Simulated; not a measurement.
According to the unnamed program at the PBE level (PAW), ZrB2 in the hexagonal phase (P6/mmm; Zr on 1a, B on 2d) relaxes to a = 3.171 Å, c = 3.542 Å. Against the elements it lies at -1.02 eV/atom, with no fitted shifts.

Electronic character: metallic (no gap).

Measured, for comparison: a (Å) 3.170 [room temperature; as given in Yanhui Zhang, Alessandro Lunghi, Stefano Sanvito, Acta Materialia (2020), arXiv:1911.03307] against 3.171; c (Å) 3.532 [room temperature; as given in Yanhui Zhang, Alessandro Lunghi, Stefano Sanvito, Acta Materialia (2020), arXiv:1911.03307] against 3.542; ΔH_f (eV/atom) -1.11 [room temperature; 298 K; as given in Amanda Wang, Ryan Kingsbury, Matthew McDermott et al., Scientific Reports (2021), doi:10.1038/s41598-021-94550-5] against -1.02. The calculation is for a static lattice.

Symmetry was held in the PBE relaxation. The run is not spin-polarised. The references are the lowest solids computed at this level, not always the standard phases. Spin–orbit coupling is left out wherever it is not named.

Potentials: the later of the program's two PAW sets.
